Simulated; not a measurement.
According to plane-wave PAW PBE, LuPd3 in the Cu3Au type structure (Pm-3m) relaxes to a = 4.089 Å. Pd has 12 nearest neighbours from 2.89 Å (cuboctahedral). Against the elements it lies at -0.88 eV/atom, with no fitted shifts.

Electronic character: metallic (no gap).

The bulk modulus is 134 GPa.

Measured, for comparison: ΔH_f (eV/atom) -0.92 [room temperature; 298 K; as given in Amanda Wang, Ryan Kingsbury, Matthew McDermott et al., Scientific Reports (2021), doi:10.1038/s41598-021-94550-5] against -0.88. The calculation is for a static lattice.

The workflow started from an entry of the Crystallography Open Database (COD). Whether it is the stable phase at ambient conditions was not checked. The PBE relaxation kept the symmetry of its start; its stability against distortions is not shown here. No spin polarisation was allowed. The references are the lowest solids computed at this level, not always the standard phases. Scalar-relativistic: spin–orbit coupling is off unless named, which matters more the heavier the elements.

Potentials: the later of the program's two PAW sets.
